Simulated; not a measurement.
**BNH+ (triplet): correlated methods under varied settings**

What do other methods and options give for BNH+ (triplet) at this geometry, and how long do they take?

The runs use an electronic-structure code, Gaussian basis; the settings change from run to run.

22 further runs of the same task are left out: 9 that didn't finish, 13 set aside as unsound or not needed.

## Step 1: What is computed

The geometry is a PBE0/def2-TZVP stationary point (not a proven minimum) of the parent state, kept for this charge and spin.

3 atoms, charge 1, spin multiplicity 3.

Atoms are counted from 1 here; the program's logs count them from 0.

Bond lengths: B1–N2 1.465 Å, N2–H3 1.030 Å. Angles: B1–N2–H3 111.7°.

As a file:

```xyz
3
BHN
B     0.0000    0.0798    0.8638
N     0.0000   -0.1176   -0.5879
H     0.0000    0.7790   -1.0947
```

## Step 2: NEVPT2(8,6)/def2-SVP

File in.yaml:

```yaml
crystal:
  periodic: [false, false, false]
  atoms:
    - {symbol: B, position_ang: [0.000000, 0.079752, 0.863775]}
    - {symbol: N, position_ang: [0.000000, -0.117617, -0.587927]}
    - {symbol: H, position_ang: [0.000000, 0.779045, -1.094669]}
basis:
  gaussian: {orbitals: def2-SVP, fitting: {mean_field: def2-universal-jkfit}}
total_charge: 1
magnetization: {spin_polarized: false, initial_magnetization: 2}
correlation: {method: sc_nevpt2, electrons: outside_noble_gas, active_space: {window: {electrons: 8, orbitals: 6}}}
```

On the command line:

```console
$ dft run in.yaml --threads 1 --pin off --events-out ev --progress --plain --max-ram 2393MiB
```

Log:

```text
Functional definition: HF
  name "HF"
  cite "Fock, Z. Phys. 61, 126 (1930) doi:10.1007/BF01340294"
  parent pbe
  exchange = exact_x
  correlation = 0
170 factors; integrals over basis functions are off by at most 2.0e-1 eV
mean field evaluation 1: about -2151.4498 eV, gradient 3.4e1 eV
mean field evaluation 2: about -2150.8102 eV, gradient 3.3e1 eV
mean field evaluation 4: about -2155.2803 eV, gradient 1.9e0 eV
mean field evaluation 8: about -2155.3067 eV, gradient 1.2e-6 eV
mean field evaluation 16: about -2153.4843 eV, gradient 2.8e0 eV
mean field -2155.30673093 eV, -79.2060614422 hartree, gradient 1.2e-6 eV, S^2 2.000000; 5 other end points of the search recorded, 0 dependent functions left out
reference -2155.30673093 eV, -79.2060614422 hartree; 7, 5 occupied and 26, 28 virtual orbitals, 170 factors
state -2155.85874093 eV, -79.2263474355 hartree
state -2155.85874093 eV, -79.2263474355 hartree; corrected -2159.67541921 eV, -79.3666077754 hartree
Total energy: -2159.67541921 eV, -79.3666077754 hartree
```

It took 0.24 s on 1 thread of Intel Xeon 6975P-C, shared host.

From the report: 100 determinants; active occupations 2.00, 2.00, 1.97, 1.00, 1.00, 0.03.

## Step 3: CCSD(T) on UHF/6-31G*

File in.yaml:

```yaml
crystal:
  periodic: [false, false, false]
  atoms:
    - {symbol: B, position_ang: [0.000000, 0.079752, 0.863775]}
    - {symbol: N, position_ang: [0.000000, -0.117617, -0.587927]}
    - {symbol: H, position_ang: [0.000000, 0.779045, -1.094669]}
basis:
  gaussian: {orbitals: "6-31G*"}
total_charge: 1
magnetization: {spin_polarized: true, initial_magnetization: 2}
correlation: {method: ccsd_t, electrons: outside_noble_gas}
```

Same command.

Log, shortened:

```text
Functional definition: HF
  name "HF"
  cite "Fock, Z. Phys. 61, 126 (1930) doi:10.1007/BF01340294"
  parent pbe
[...]
311 factors; integrals over basis functions are off by at most 7.6e-4 eV
[...]
mean field -2157.16631617 eV, -79.2743999394 hartree, gradient 8.3e-6 eV, S^2 2.011586; 10 other end points of the search recorded, 0 dependent functions left out
determinant -2157.16631617 eV, -79.2743999394 hartree, with singles and doubles -2162.24975922 eV, -79.4612130257 hartree
determinant -2156.07068618 eV, -79.2341362800 hartree, with singles and doubles -2161.20396228 eV, -79.4227806970 hartree
determinant -2152.74963831 eV, -79.1120900217 hartree, with singles and doubles -2156.63645639 eV, -79.2549279517 hartree
2 core orbitals not correlated: weight in the atoms' cores, before any rotation towards them, 1.000 or more for the frozen orbitals, at most 0.000 for the correlated occupied ones
reference -2157.16631617 eV, -79.2743999394 hartree; 5, 3 occupied and 25, 27 virtual orbitals, 311 factors
second order -4.46214896 eV of doubles, -0.00000000 eV of singles
cycle   1  -5.08535456 eV  change   -1.9e-3 eV  update   2.6e-3
[...]
cycle   9  -5.08835247 eV  change    2.8e-6 eV  update   6.1e-6
perturbative correction -0.18623462 eV, -0.0068439960 hartree
Total energy: -2162.44090326 eV, -79.4682374397 hartree
```

Run time: 0.84 s. Hardware: 1 thread of Intel Xeon 6975P-C, shared host.

From the report: ⟨S²⟩ of the determinant 2.012 (pure triplet: 2.00); correlation -5.2746 eV; T1 0.034; largest double amplitude 0.06.

## Step 4: MP2 on UHF/6-31G

Changes to in.yaml since step 3:

```diff
@@ -7,5 +7,5 @@
 basis:
-  gaussian: {orbitals: "6-31G*"}
+  gaussian: {orbitals: 6-31G, fitting: {mean_field: def2-universal-jkfit}}
 total_charge: 1
 magnetization: {spin_polarized: true, initial_magnetization: 2}
-correlation: {method: ccsd_t, electrons: outside_noble_gas}
+correlation: {method: mp2, electrons: outside_noble_gas}
```

Launched as before.

Log:

```text
Functional definition: HF
  name "HF"
  cite "Fock, Z. Phys. 61, 126 (1930) doi:10.1007/BF01340294"
  parent pbe
  exchange = exact_x
  correlation = 0
170 factors; integrals over basis functions are off by at most 2.7e-2 eV
mean field evaluation 1: about -2151.8667 eV, gradient 2.7e1 eV
mean field evaluation 2: about -2154.4932 eV, gradient 1.8e1 eV
mean field evaluation 4: about -2156.1427 eV, gradient 6.6e-1 eV
mean field evaluation 8: about -2143.1651 eV, gradient 3.1e1 eV
mean field evaluation 16: about -2155.3174 eV, gradient 3.1e-3 eV
mean field evaluation 32: about -2156.1547 eV, gradient 9.3e-2 eV
mean field -2156.15487467 eV, -79.2372301500 hartree, gradient 6.9e-6 eV, S^2 2.012989; 10 other end points of the search recorded, 0 dependent functions left out
2 core orbitals not correlated: weight in the atoms' cores, before any rotation towards them, 1.000 or more for the frozen orbitals, at most 0.000 for the correlated occupied ones
reference -2156.15487467 eV, -79.2372301500 hartree; 5, 3 occupied and 13, 15 virtual orbitals, 170 factors
second order -3.01582678 eV of doubles, -0.00000000 eV of singles
Total energy: -2159.17070145 eV, -79.3480597400 hartree
```

Run time: 0.15 s. Hardware: 1 thread of Intel Xeon 6975P-C, shared host.

From the report: ⟨S²⟩ of the determinant 2.013 (pure triplet: 2.00).

## Step 5: HF/6-31G

File in.yaml:

```yaml
crystal:
  periodic: [false, false, false]
  atoms:
    - {symbol: B, position_ang: [0.000000, 0.079752, 0.863775]}
    - {symbol: N, position_ang: [0.000000, -0.117617, -0.587927]}
    - {symbol: H, position_ang: [0.000000, 0.779045, -1.094669]}
basis:
  gaussian: {orbitals: 6-31G}
total_charge: 1
magnetization: {spin_polarized: true, initial_magnetization: 2}
hamiltonian: {xc: hf}
accuracy: high
scf: {lower_state_search: light}
output: {forces: true, orbitals: {seedname: orbitals}}
```

Same command.

Log, shortened:

```text
Functional definition: HF
  name "HF"
  cite "Fock, Z. Phys. 61, 126 (1930) doi:10.1007/BF01340294"
  parent pbe
[...]
481 factors; integrals over basis functions are off by at most 2.8e-9 eV
[...]
mean field -2156.15514080 eV, -79.2372399298 hartree, gradient 9.4e-8 eV, S^2 2.012988; 3 other end points of the search recorded, 0 dependent functions left out
[...]
reference -2156.15514080 eV, -79.2372399298 hartree; 7, 5 occupied and 13, 15 virtual orbitals, 481 factors
Total energy: -2156.15514080 eV, -79.2372399298 hartree
Atom 0 at     0.000000     0.079752     0.863775 Å, force     0.000000    -1.069156    -2.196349 eV/Å
Atom 1 at     0.000000    -0.117617    -0.587927 Å, force     0.000000     1.728834     3.071058 eV/Å
Atom 2 at     0.000000     0.779045    -1.094669 Å, force    -0.000000    -0.659678    -0.874709 eV/Å
Dipole moment:     0.000000     0.447382     0.586006 e Å
```

Run time: 0.21 s. Hardware: 1 thread of Intel Xeon 6975P-C, shared host.

From the report: ⟨S²⟩ of the determinant 2.013 (pure triplet: 2.00).

## Step 6: MP2 on UHF/def2-mTZVP

File in.yaml:

```yaml
crystal:
  periodic: [false, false, false]
  atoms:
    - {symbol: B, position_ang: [0.000000, 0.079752, 0.863775]}
    - {symbol: N, position_ang: [0.000000, -0.117617, -0.587927]}
    - {symbol: H, position_ang: [0.000000, 0.779045, -1.094669]}
basis:
  gaussian: {orbitals: def2-mTZVP}
total_charge: 1
magnetization: {spin_polarized: true, initial_magnetization: 2}
correlation: {method: mp2, electrons: all}
```

Launched as before.

Log:

```text
Functional definition: HF
  name "HF"
  cite "Fock, Z. Phys. 61, 126 (1930) doi:10.1007/BF01340294"
  parent pbe
  exchange = exact_x
  correlation = 0
367 factors; integrals over basis functions are off by at most 1.1e-3 eV
mean field evaluation 1: about -2152.9989 eV, gradient 3.1e1 eV
mean field evaluation 2: about -2153.0015 eV, gradient 3.1e1 eV
mean field evaluation 4: about -2157.6198 eV, gradient 2.8e0 eV
mean field evaluation 8: about -2157.7500 eV, gradient 1.9e-1 eV
mean field evaluation 16: about -2152.4136 eV, gradient 8.6e0 eV
mean field evaluation 32: about -2156.6561 eV, gradient 3.0e-6 eV
mean field evaluation 64: about -2153.4028 eV, gradient 2.5e-4 eV
mean field -2157.75193030 eV, -79.2959208616 hartree, gradient 2.5e-6 eV, S^2 2.012536; 10 other end points of the search recorded, 0 dependent functions left out
reference -2157.75193030 eV, -79.2959208616 hartree; 7, 5 occupied and 34, 36 virtual orbitals, 367 factors
second order -5.51049737 eV of doubles, -0.00000000 eV of singles
Total energy: -2163.26242767 eV, -79.4984279048 hartree
```

Wall time 0.3 s (1 thread of Intel Xeon 6975P-C, shared host).

From the report: ⟨S²⟩ of the determinant 2.013 (pure triplet: 2.00).

## Step 7: BCCD on UHF/6-31G*

Changes to in.yaml since step 6:

```diff
@@ -7,5 +7,8 @@
 basis:
-  gaussian: {orbitals: def2-mTZVP}
+  gaussian: {orbitals: "6-31G*"}
 total_charge: 1
 magnetization: {spin_polarized: true, initial_magnetization: 2}
-correlation: {method: mp2, electrons: all}
+correlation: {method: bccd, electrons: outside_noble_gas}
+accuracy: high
+scf: {lower_state_search: off}
+output: {forces: true}
```

Launched as before.

Log, shortened:

```text
Functional definition: HF
  name "HF"
  cite "Fock, Z. Phys. 61, 126 (1930) doi:10.1007/BF01340294"
  parent pbe
[...]
620 factors; integrals over basis functions are off by at most 3.1e-9 eV
[...]
mean field -2157.16633562 eV, -79.2744006543 hartree, gradient 2.7e-8 eV, S^2 2.011586; 0 other end points of the search recorded, 0 dependent functions left out
2 core orbitals not correlated: weight in the atoms' cores, before any rotation towards them, 1.000 or more for the frozen orbitals, at most 0.000 for the correlated occupied ones
reference -2157.16633562 eV, -79.2744006543 hartree; 5, 3 occupied and 25, 27 virtual orbitals, 620 factors
second order -4.46217047 eV of doubles, -0.00000000 eV of singles
cycle   1  -4.80702892 eV  change   -3.4e-1 eV  update   7.8e-2
[...]
cycle  31  -5.05835027 eV  change  -2.4e-10 eV  update  6.8e-10
[...]
Total energy: -2162.22468590 eV, -79.4602915981 hartree
Atom 0 at     0.000000     0.079752     0.863775 Å, force    -0.000000    -0.717975    -2.541354 eV/Å
Atom 1 at     0.000000    -0.117617    -0.587927 Å, force     0.000000     0.522913     3.254609 eV/Å
Atom 2 at     0.000000     0.779045    -1.094669 Å, force    -0.000000     0.195063    -0.713254 eV/Å
Dipole moment:    -0.000000     0.347625     0.413489 e Å
Checks for a lower state left out: starts, cluster_reference, orbital_swaps, neighbouring_geometries, increment
```

It took 1.8 s on 1 thread of Intel Xeon 6975P-C, shared host.

From the report: ⟨S²⟩ of the determinant 2.012 (pure triplet: 2.00); correlation -5.0584 eV; largest double amplitude 0.06.

## Step 8: CASCI(2,6)/6-31G

File in.yaml:

```yaml
crystal:
  periodic: [false, false, false]
  atoms:
    - {symbol: B, position_ang: [0.000000, 0.079752, 0.863775]}
    - {symbol: N, position_ang: [0.000000, -0.117617, -0.587927]}
    - {symbol: H, position_ang: [0.000000, 0.779045, -1.094669]}
basis:
  gaussian: {orbitals: 6-31G}
total_charge: 1
magnetization: {spin_polarized: false, initial_magnetization: 2}
correlation: {active_space: {window: {electrons: 2, orbitals: 6}, fixed_orbitals: true}}
accuracy: high
scf: {lower_state_search: light}
```

Same command.

Log:

```text
Functional definition: HF
  name "HF"
  cite "Fock, Z. Phys. 61, 126 (1930) doi:10.1007/BF01340294"
  parent pbe
  exchange = exact_x
  correlation = 0
481 factors; integrals over basis functions are off by at most 2.8e-9 eV
mean field evaluation 1: about -2152.1884 eV, gradient 3.4e1 eV
mean field evaluation 2: about -2152.1894 eV, gradient 3.4e1 eV
mean field evaluation 4: about -2155.8133 eV, gradient 5.3e0 eV
mean field evaluation 8: about -2156.0753 eV, gradient 1.6e-1 eV
mean field evaluation 16: about -2153.8783 eV, gradient 5.7e0 eV
mean field evaluation 32: about -2155.2542 eV, gradient 1.7e-8 eV
mean field evaluation 64: about -2155.2542 eV, gradient 1.4e-4 eV
mean field -2156.07555302 eV, -79.2343151331 hartree, gradient 2.9e-8 eV, S^2 2.000000; 8 other end points of the search recorded, 0 dependent functions left out
reference -2156.07555302 eV, -79.2343151331 hartree; 7, 5 occupied and 13, 15 virtual orbitals, 481 factors
state -2156.09753542 eV, -79.2351229714 hartree
Total energy: -2156.09753542 eV, -79.2351229714 hartree
```

Run time: 0.18 s. Hardware: 1 thread of Intel Xeon 6975P-C, shared host.

From the report: 16 determinants; active occupations 1.00, 1.00, 0.00, 0.00, 0.00, 0.00.

## Step 9: NEVPT2(8,6)/cc-pVDZ

File in.yaml:

```yaml
crystal:
  periodic: [false, false, false]
  atoms:
    - {symbol: B, position_ang: [0.000000, 0.079752, 0.863775]}
    - {symbol: N, position_ang: [0.000000, -0.117617, -0.587927]}
    - {symbol: H, position_ang: [0.000000, 0.779045, -1.094669]}
basis:
  gaussian: {orbitals: cc-pVDZ}
total_charge: 1
magnetization: {spin_polarized: false, initial_magnetization: 2}
correlation: {method: sc_nevpt2, electrons: all, active_space: {window: {electrons: 8, orbitals: 6}}}
```

Same command.

Log:

```text
Functional definition: HF
  name "HF"
  cite "Fock, Z. Phys. 61, 126 (1930) doi:10.1007/BF01340294"
  parent pbe
  exchange = exact_x
  correlation = 0
313 factors; integrals over basis functions are off by at most 1.1e-3 eV
mean field evaluation 1: about -2153.5717 eV, gradient 3.4e1 eV
mean field evaluation 2: about -2153.5725 eV, gradient 3.4e1 eV
mean field evaluation 4: about -2157.1012 eV, gradient 4.9e0 eV
mean field evaluation 8: about -2157.3324 eV, gradient 1.1e-1 eV
mean field evaluation 16: about -2156.7877 eV, gradient 7.1e0 eV
mean field evaluation 32: about -2155.6499 eV, gradient 3.0e0 eV
mean field -2157.33251403 eV, -79.2805075981 hartree, gradient 2.6e-6 eV, S^2 2.000000; 6 other end points of the search recorded, 0 dependent functions left out
reference -2157.33251403 eV, -79.2805075981 hartree; 7, 5 occupied and 26, 28 virtual orbitals, 313 factors
state -2157.90341244 eV, -79.3014877278 hartree
state -2157.90341244 eV, -79.3014877278 hartree; corrected -2161.79147109 eV, -79.4443712478 hartree
Total energy: -2161.79147109 eV, -79.4443712478 hartree
```

Wall time 0.3 s (1 thread of Intel Xeon 6975P-C, shared host).

From the report: 100 determinants; active occupations 2.00, 2.00, 1.96, 1.00, 1.00, 0.03.

## Step 10: CISD/def2-SVPD

File in.yaml:

```yaml
crystal:
  periodic: [false, false, false]
  atoms:
    - {symbol: B, position_ang: [0.000000, 0.079752, 0.863775]}
    - {symbol: N, position_ang: [0.000000, -0.117617, -0.587927]}
    - {symbol: H, position_ang: [0.000000, 0.779045, -1.094669]}
basis:
  gaussian: {orbitals: def2-SVPD}
total_charge: 1
magnetization: {spin_polarized: false, initial_magnetization: 2}
correlation: {active_space: {ras: {orbitals: [3, 2, 41], electrons: 8, max_holes: 2, max_particles: 2}, fixed_orbitals: true}}
output: {forces: true}
```

The command is unchanged.

Log, shortened:

```text
Functional definition: HF
  name "HF"
  cite "Fock, Z. Phys. 61, 126 (1930) doi:10.1007/BF01340294"
  parent pbe
[...]
472 factors; integrals over basis functions are off by at most 1.3e-3 eV
[...]
mean field -2155.41934368 eV, -79.2101998846 hartree, gradient 2.0e-6 eV, S^2 2.000000; 5 other end points of the search recorded, 0 dependent functions left out
reference -2155.41934368 eV, -79.2101998846 hartree; 7, 5 occupied and 41, 43 virtual orbitals, 472 factors
state -2160.58863845 eV, -79.4001679634 hartree
[...]
Total energy: -2160.58863845 eV, -79.4001679634 hartree
Atom 0 at     0.000000     0.079752     0.863775 Å, force    -0.000000    -0.765679    -2.999931 eV/Å
Atom 1 at     0.000000    -0.117617    -0.587927 Å, force     0.000000     0.656132     3.641149 eV/Å
Atom 2 at     0.000000     0.779045    -1.094669 Å, force    -0.000000     0.109547    -0.641218 eV/Å
Dipole moment:    -0.000000     0.315239     0.444660 e Å
```

Run time: 2.5 s. Hardware: 1 thread of Intel Xeon 6975P-C, shared host.

From the report: 71,492 determinants.

## Step 11: The runs in one table

Where basis and cores are those of an earlier FCI/6-31G run (-2159.9024 eV), and the state is the same kind, the miss against it is given.

```
                level         correlated  functions  energy (eV)  from FCI (meV)    time
 NEVPT2(8,6)/def2-SVP  outside noble gas         33   -2159.6754                  0.24 s
CCSD(T) on UHF/6-31G*  outside noble gas         32   -2162.4409                  0.84 s
     MP2 on UHF/6-31G  outside noble gas         20   -2159.1707           731.7  0.15 s
             HF/6-31G                            20   -2156.1551          3747.2  0.21 s
MP2 on UHF/def2-mTZVP                all         41   -2163.2624                   0.3 s
   BCCD on UHF/6-31G*  outside noble gas         32   -2162.2247                   1.8 s
     CASCI(2,6)/6-31G                            20   -2156.0975          3804.9  0.18 s
  NEVPT2(8,6)/cc-pVDZ                all         33   -2161.7915                   0.3 s
       CISD/def2-SVPD  outside noble gas         48   -2160.5886                   2.5 s
```

## Step 12: What came out

| quantity | value |
| --- | --- |
| runs | 9 |
| quickest | MP2 on UHF/6-31G, 0.15 s |
| slowest | CISD/def2-SVPD, 2.5 s |

Total energies in different bases, with other cores or another treatment of relativity can't be set against each other. CISD/def2-SVPD took 17 times as long as MP2 on UHF/6-31G; the jobs differ in more than the method. Hartree-Fock, CASSCF and CASCI lack dynamic correlation by design.
